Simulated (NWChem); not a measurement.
**One shape, several levels: C4H5N (pyrrole)**

Aim: a comparison of 3 runs (CAM-B3LYP/def2-SVP, r2SCAN/def2-SVP, revPBE/def2-SVP) of C4H5N (pyrrole). 

Program for the calculation: NWChem 7.3.0.

**Experimental background.**

Electron energy loss spectroscopy of the gas, at a resolution of 18 meV, places the N-H stretch $\nu_1$, the stiffest mode, at 437 meV and the N-H out-of-plane bend $\nu_{16}$, the softest, at 59 meV [2]. The C-H out-of-plane bends $\nu_{11}$, $\nu_{13}$ and $\nu_{14}$ form a group centred near 89 meV [2], a value for the unresolved group and not for a separately resolved mode. The stretch is an anharmonic fundamental, and a harmonic calculation should come out higher by roughly 20 meV.

Excitation curves of the vibrations in the same experiment show temporary anion resonances centred at about 2.45 eV, assigned to $\pi_1^*(b_1)$, and 3.5 eV, assigned to $\pi_2^*(a_2)$ [2]. These are electron attachment energies above the vacuum level; they lie in the continuum and are not to be equated with virtual orbital energies.

The positron binding energy is $165 \pm 10$ meV, from energy-resolved annihilation in the gas, where binding shifts the C-H stretch resonance down to a peak near 0.2 eV [1]. Significant annihilation also occurs over a broad range without fundamental modes, which makes the fit less certain [1].

Sources

[1] "Positron annihilation and binding in aromatic and other ring molecules" (2023, arXiv:2312.02779)
[2] "Coupling of distant parts of pyrrole molecule through virtual and resonant states" (2022, arXiv:2208.13539)

The runs below aren't set against these values.

## (1) The system as given

C4H5N: 10 atoms, total charge 0, spin state singlet. As SMILES, `c1cc[nH]c1`. The coordinates come from a PBE0-D4/def2-TZVP relaxation.

Bond lengths: C1–C2 1.417 Å, C2–C3 1.371 Å, C3–N4 1.363 Å, C1–C5 1.371 Å, N4–C5 1.363 Å, C1–H6 1.079 Å, C2–H7 1.079 Å, C3–H8 1.078 Å, N4–H9 1.003 Å, C5–H10 1.078 Å. Some angles: C1–C2–C3 107.3°, C2–C1–C5 107.3°, C2–C3–N4 107.7°, C3–N4–C5 110.0°, C1–C5–N4 107.7°, C1–C2–H7 126.9°, C3–C2–H7 125.7°, C2–C1–H6 126.9°, C5–C1–H6 125.7°, C2–C3–H8 131.0°.

## (2) Energy and forces at CAM-B3LYP/def2-SVP (run 1)

geom.nw reads:

```
echo
start geom
title "C4H5N gradient"
memory 2200 mb

geometry units bohr noautosym nocenter noautoz
 C    0.72678867   1.12268629  -1.80733407
 C    1.41767254  -1.36891760  -1.11456047
 C    0.17064227  -1.93186702   1.08583663
 N   -1.23852650   0.12491090   1.73552447
 C   -0.91859587   1.99611771  -0.00642507
 H    1.36305945   2.16071285  -3.44194716
 H    2.68624569  -2.61122356  -2.11535942
 H    0.17461069  -3.61750272   2.22930991
 H   -2.34685087   0.24377467   3.26865928
 H   -1.87800982   3.78436554   0.17139816
end

basis spherical bse
 C library def2-SVP
 N library def2-SVP
 H library def2-SVP
end

dft
 xc xcamb88 1.00 lyp 0.81 vwn_5 0.19 hfexch 1.00
 cam 0.33 cam_alpha 0.19 cam_beta 0.46
 grid fine
 convergence energy 1e-08
 direct
 iterations 100
 mulliken
 noprint "final vectors analysis"
end

task dft gradient
```

Started as:

```
$ nwchem geom.nw > geom.out
```

The log of the run:

```text
[...]
          Wavefunction type:  closed shell.
          No. of atoms     :    10
          No. of electrons :    36
[...]
          Charge           :     0
          Spin multiplicity:     1
[...]
          AO basis - number of functions:    95
[...]
              XC Information
              --------------
                     Hartree-Fock (Exact) Exchange  1.000
                   CAM-Becke88 Exchange Functional  1.000
                      VWN V Correlation Functional  0.190 local
              Lee-Yang-Parr Correlation Functional  0.810
[...]
 d= 0,ls=0.0,diis     1   -209.8485468148 -3.72D+02  8.44D-03  4.31D-01     5.1
[...]
 d= 0,ls=0.0,diis    10   -209.9037559005 -9.38D-10  5.21D-07  1.50D-09    50.7
         Total DFT energy =     -209.903755900516
      One electron energy =     -602.388093047202
           Coulomb energy =      261.113135952721
    Exchange-Corr. energy =      -30.363662886614
 Nuclear repulsion energy =      161.734864080580
[...]
      Total Density - Mulliken Population Analysis
     ---------------------------------------------
    Atom       Charge   Shell Charges
 -----------   ------   -------------------------------------------------------
    1 C    6     6.03   1.99  0.89  0.28  2.13  0.71  0.04
    2 C    6     6.03   1.99  0.89  0.28  2.13  0.71  0.04
    3 C    6     5.97   1.99  0.90  0.23  2.11  0.70  0.05
    4 N    7     7.07   1.99  0.99  0.35  2.52  1.20  0.03
    5 C    6     5.97   1.99  0.90  0.23  2.11  0.70  0.05
    6 H    1     1.02   0.75  0.25  0.02
    7 H    1     1.02   0.75  0.25  0.02
    8 H    1     1.01   0.75  0.24  0.02
    9 H    1     0.88   0.72  0.11  0.04
   10 H    1     1.01   0.75  0.24  0.02
[...]
  wavefunction    = closed shell
[...]
```

Run time: 76 s. Hardware: 1 thread of Intel Xeon Platinum 8488C (Sapphire Rapids), shared host; peak memory 0.11 GiB.

## (3) Energy and gradient at r2SCAN/def2-SVP (run 2)

run.py reads:

```python
from ase import Atoms
from ase.calculators.nwchem import NWChem

molecule = Atoms(['C', 'C', 'C', 'N', 'C', 'H', 'H', 'H', 'H', 'H'], positions=[
    [0.384600, 0.594100, -0.956400],
    [0.750200, -0.724400, -0.589800],
    [0.090300, -1.022300, 0.574600],
    [-0.655400, 0.066100, 0.918400],
    [-0.486100, 1.056300, -0.003400],
    [0.721300, 1.143400, -1.821400],
    [1.421500, -1.381800, -1.119400],
    [0.092400, -1.914300, 1.179700],
    [-1.241900, 0.129000, 1.729700],
    [-0.993800, 2.002600, 0.090700],
])

calc = NWChem(
    label='geom',
    theory='dft',
    memory='2200 mb',
    basis='def2-SVP',
    basispar='spherical bse',
    dft={'xc': 'r2scan', 'mult': '1', 'grid': 'fine', 'convergence': 'energy 1e-08', 'iterations': '100', 'mulliken': None},
)
molecule.calc = calc

forces = molecule.get_forces()
print("Total energy (eV):", round(molecule.get_potential_energy(), 6))
print("forces (eV/A):")
for s, f in zip(molecule.symbols, forces):
    print(f"{s:2s} {f[0]:10.5f} {f[1]:10.5f} {f[2]:10.5f}")
print("dipole (e A):", molecule.get_dipole_moment().round(4))
```

Started as:

```
$ export ASE_NWCHEM_COMMAND="nwchem PREFIX.nwi > PREFIX.nwo"
$ python run.py
```

The log of the run:

```text
Total energy (eV): -5711.514125
forces (eV/A):
C     0.20913   -0.04469   -0.27429
C     0.19607    0.00190   -0.28642
C    -0.07071   -0.19036    0.23155
N    -0.07904    0.00797    0.11045
C    -0.18728    0.22225    0.12084
H     0.12732    0.19890   -0.32108
H     0.24914   -0.24009   -0.19890
H    -0.00715   -0.33193    0.23685
H    -0.24271    0.02638    0.33568
H    -0.19474    0.34967    0.04530
dipole (e A): [-0.2475  0.0266  0.3424]
```

The calculator wrote geom.nwi:

```
title "geom"

permanent_dir geom

scratch_dir geom

start geom

geometry units angstrom nocenter noautosym noautoz
  C  3.8460000000000000e-01 5.9409999999999996e-01 -9.5640000000000003e-01
  C  7.5019999999999998e-01 -7.2440000000000004e-01 -5.8979999999999999e-01
  C  9.0300000000000005e-02 -1.0223000000000000e+00 5.7460000000000000e-01
  N  -6.5539999999999998e-01 6.6100000000000006e-02 9.1839999999999999e-01
  C  -4.8609999999999998e-01 1.0563000000000000e+00 -3.3999999999999998e-03
  H  7.2130000000000005e-01 1.1434000000000000e+00 -1.8213999999999999e+00
  H  1.4215000000000000e+00 -1.3817999999999999e+00 -1.1194000000000000e+00
  H  9.2399999999999996e-02 -1.9142999999999999e+00 1.1797000000000000e+00
  H  -1.2419000000000000e+00 1.2900000000000000e-01 1.7297000000000000e+00
  H  -9.9380000000000002e-01 2.0026000000000002e+00 9.0700000000000003e-02
end

memory 2200 mb

basis spherical bse noprint
   * library def2-SVP
end

dft
  xc r2scan
  mult 1
  grid fine
  convergence energy 1e-08
  iterations 100
  mulliken
end

task dft gradient
```

geom.nwo:

```text
Northwest Computational Chemistry Package (NWChem) 7.3.0
             --------------------------------------------------------

           Job information
           ---------------

    nwchem branch   = 7.3.0
    use scalapack   = T
    input           = geom.nwi
    prefix          = geom.
    data base       = geom/geom.db
    status          = startup
    nproc           =        1

           Memory information
           ------------------

[... 5 lines left out ...]
    hardfail = no
[... 107 lines left out ...]
  convergence criterion.
[... 39 lines left out ...]
          Spatial weights used:  Erf1
[... 32 lines left out ...]
 1-e energy   =    -597.877375
[... 43 lines left out ...]
           Coulomb energy =      261.043927119491
[... 739 lines left out ...]
          Convergence on density requested:  1.00D-05
[... 25 lines left out ...]
          total energy or number of iterations.
[... 36 lines left out ...]
                 ----------------------------------------
                 |  Time  |  1-e(secs)   |  2-e(secs)   |
                 ----------------------------------------
                 |  CPU   |       0.01   |       1.99   |
                 ----------------------------------------
                 |  WALL  |       0.01   |       1.99   |
                 ----------------------------------------

 Task  times  cpu:       27.2s     wall:       27.2s
 Total times  cpu:       27.2s     wall:       27.2s
```

Wall time 29 s (1 thread of Intel Xeon Platinum 8488C (Sapphire Rapids), shared host); peak memory 0.12 GiB.

## (4) Energy and forces at revPBE/def2-SVP (run 3)

c4h5n.xyz reads:

```xyz
10
C4H5N
C      0.384600     0.594100    -0.956400
C      0.750200    -0.724400    -0.589800
C      0.090300    -1.022300     0.574600
N     -0.655400     0.066100     0.918400
C     -0.486100     1.056300    -0.003400
H      0.721300     1.143400    -1.821400
H      1.421500    -1.381800    -1.119400
H      0.092400    -1.914300     1.179700
H     -1.241900     0.129000     1.729700
H     -0.993800     2.002600     0.090700
```

run.py reads:

```python
from ase.io import read
from ase.calculators.nwchem import NWChem

mol = read('c4h5n.xyz')

calc = NWChem(
    label='c4h5n',
    theory='dft',
    memory='2200 mb',
    basis='def2-SVP',
    basispar='spherical bse',
    dft={'xc': 'revpbe cpbe96', 'mult': '1', 'grid': 'fine', 'convergence': 'energy 1e-08', 'iterations': '100', 'mulliken': None},
)
mol.calc = calc

forces = mol.get_forces()
e = mol.get_potential_energy()
print(f"E = {e:.6f} eV")
print("forces (eV/A):")
for s, f in zip(mol.symbols, forces):
    print(f"{s:2s} {f[0]:10.5f} {f[1]:10.5f} {f[2]:10.5f}")
print("dipole (e A):", mol.get_dipole_moment().round(4))
```

Started as:

```
$ export ASE_NWCHEM_COMMAND="nwchem PREFIX.nwi > PREFIX.nwo"
$ python run.py
```

The log of the run:

```text
E = -5713.438799 eV
forces (eV/A):
C     0.36412    0.02437   -0.54708
C     0.39996   -0.10578   -0.51006
C    -0.07451   -0.46012    0.42120
N    -0.22641    0.02381    0.31424
C    -0.34550    0.50939    0.15555
H     0.20929    0.32740   -0.52810
H     0.40958   -0.39456   -0.32725
H    -0.00082   -0.55027    0.37651
H    -0.42279    0.04566    0.58477
H    -0.31285    0.57999    0.06027
dipole (e A): [-0.2472  0.0265  0.3418]
```

The calculator wrote c4h5n.nwi:

```
title "c4h5n"

permanent_dir c4h5n

scratch_dir c4h5n

start c4h5n

geometry units angstrom nocenter noautosym noautoz
  C  3.8460000000000000e-01 5.9409999999999996e-01 -9.5640000000000003e-01
  C  7.5019999999999998e-01 -7.2440000000000004e-01 -5.8979999999999999e-01
  C  9.0300000000000005e-02 -1.0223000000000000e+00 5.7460000000000000e-01
  N  -6.5539999999999998e-01 6.6100000000000006e-02 9.1839999999999999e-01
  C  -4.8609999999999998e-01 1.0563000000000000e+00 -3.3999999999999998e-03
  H  7.2130000000000005e-01 1.1434000000000000e+00 -1.8213999999999999e+00
  H  1.4215000000000000e+00 -1.3817999999999999e+00 -1.1194000000000000e+00
  H  9.2399999999999996e-02 -1.9142999999999999e+00 1.1797000000000000e+00
  H  -1.2419000000000000e+00 1.2900000000000000e-01 1.7297000000000000e+00
  H  -9.9380000000000002e-01 2.0026000000000002e+00 9.0700000000000003e-02
end

memory 2200 mb

basis spherical bse noprint
   * library def2-SVP
end

dft
  xc revpbe cpbe96
  mult 1
  grid fine
  convergence energy 1e-08
  iterations 100
  mulliken
end

task dft gradient
```

c4h5n.nwo:

```text
Northwest Computational Chemistry Package (NWChem) 7.3.0
             --------------------------------------------------------

           Job information
           ---------------

    nwchem branch   = 7.3.0
    use scalapack   = T
    input           = c4h5n.nwi
    prefix          = c4h5n.
    data base       = c4h5n/c4h5n.db
    status          = startup
    nproc           =        1

           Memory information
           ------------------

[... 5 lines left out ...]
    hardfail = no
[... 109 lines left out ...]
  convergence criterion.
[... 39 lines left out ...]
          Spatial weights used:  Erf1
[... 32 lines left out ...]
 1-e energy   =    -597.877375
[... 43 lines left out ...]
           Coulomb energy =      261.138636120598
[... 739 lines left out ...]
          Convergence on density requested:  1.00D-05
[... 25 lines left out ...]
          total energy or number of iterations.
[... 36 lines left out ...]
                 ----------------------------------------
                 |  Time  |  1-e(secs)   |  2-e(secs)   |
                 ----------------------------------------
                 |  CPU   |       0.01   |       1.96   |
                 ----------------------------------------
                 |  WALL  |       0.01   |       1.96   |
                 ----------------------------------------

 Task  times  cpu:       21.3s     wall:       21.3s
 Total times  cpu:       21.4s     wall:       21.4s
```

Wall time 23 s (1 thread of Intel Xeon Platinum 8488C (Sapphire Rapids), shared host); peak memory 0.11 GiB.

## (5) The series

| run | level | energy (Eh) | dipole moment (D) | largest force (eV/Å) | wall time |
| --- | --- | --- | --- | --- | --- |
| 1 | CAM-B3LYP/def2-SVP | -209.903756 | 2.04 | 0.359 | 76 s |
| 2 | r2SCAN/def2-SVP | -209.894274 | 2.03 | 0.415 | 29 s |
| 3 | revPBE/def2-SVP | -209.965005 | 2.03 | 0.723 | 23 s |

## (6) Outcome

```
                       quantity          value
            run 3: total energy  -209.96500 Eh
           run 3: dipole moment         2.03 D
             run 3: HOMO energy       -4.91 eV
             run 3: LUMO energy        0.43 eV
           run 3: HOMO–LUMO gap        5.34 eV
run 3: largest force on an atom     0.723 eV/Å
```

The dipole moment (its size) runs from 2.03 D (revPBE/def2-SVP) to 2.04 D (CAM-B3LYP/def2-SVP). Totals of different functionals can't be ranked against each other. All runs together took 2.1 min, the longest 76 s.
